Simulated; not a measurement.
With the unnamed program at the PBE level (PAW), AlRu in the CsCl type structure (Pm-3m) relaxes to a = 3.004 Å. Against the elements it lies at -0.64 eV/atom, with no fitted shifts.

Electronic character: metallic (no gap).

Measured, for comparison: ΔH_f (eV/atom) -0.64 [room temperature; 298 K; as given in Amanda Wang, Ryan Kingsbury, Matthew McDermott et al., Scientific Reports (2021), doi:10.1038/s41598-021-94550-5] against -0.64. The calculation is for a static lattice.

Symmetry was held in the PBE relaxation. No spin polarisation was allowed. The references are the lowest solids computed at this level, not always the standard phases. Scalar-relativistic: spin–orbit coupling is off unless named, which matters more the heavier the elements.

Potentials: the later of the program's two PAW sets.
